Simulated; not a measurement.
Rock-salt SnTe (cubic form, which distorts at low temperature), treated with LC-ωPBE (PAW).

Settings: plane-wave cutoff 460 eV, 8×8×8 k mesh, Fermi–Dirac smearing 0.01 eV, scalar-relativistic PAW data made under PBE.

The cell is scaled about its equilibrium volume:

| V (Å³/atom) | P (GPa) | direct gap at Γ (eV) | smallest gap on the k mesh (eV) |
|---|---|---|---|
| 30.091 | 2.82 | 11.470 | 3.114 |
| 30.883 | 1.30 | 11.321 | 3.268 |
| 31.236 | 0.69 | 11.257 | 3.327 |
| 31.675 | -0.03 | 11.177 | 3.398 |
| 32.467 | -1.20 | 11.036 | 3.520 |
| 33.258 | -2.22 | 10.898 | 3.634 |

The fundamental gap (3.40 eV at the equilibrium volume, on the SCF mesh) lies elsewhere than Γ–Γ.

Measured, for comparison: band gap 0.3 eV (4 K, zero-point motion not removed, bulk gap, ARPES or transport; rounded; as tabulated in Ando (2013), arXiv:1304.5693).

Note: symmetry holds this phase in the static calculation, where it need not be a minimum.

Spin–orbit coupling is not included; with these elements it can move the gap by several tenths of an eV or more.

The program is a code for electronic structure.
